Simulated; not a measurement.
Results of r²SCAN (plane waves, PAW) for chalcopyrite ZnGeP2.

Settings: plane-wave cutoff 560 eV, 10×10×10 k mesh, Fermi–Dirac smearing 0.01 eV, scalar-relativistic PAW data made under PBE.

Response to compression and expansion (c/a stays at 1.971):

Shape and atoms are relaxed at each volume.

| V (Å³/atom) | P (GPa) | direct gap at Γ (eV) | smallest gap on the k mesh (eV) |
|---|---|---|---|
| 19.100 | 3.78 | 1.536 | 1.393 |
| 19.498 | 1.78 | 1.583 | 1.424 |
| 19.896 | 0.00 | 1.624 | 1.452 |
| 20.294 | -1.60 | 1.668 | 1.477 |
| 20.692 | -3.03 | 1.565 | 1.448 |

The fundamental gap (1.43 eV at the equilibrium volume, with added k points) lies elsewhere than Γ–Γ.

Measured, for comparison: band gap 2.05 eV (temperature not stated, no zero-point or thermal correction, pseudodirect, sources range from 1.80 to 2.20; as tabulated in Rashkeev et al. (1999), arXiv:cond-mat/9809378).

Spin–orbit coupling is not included.
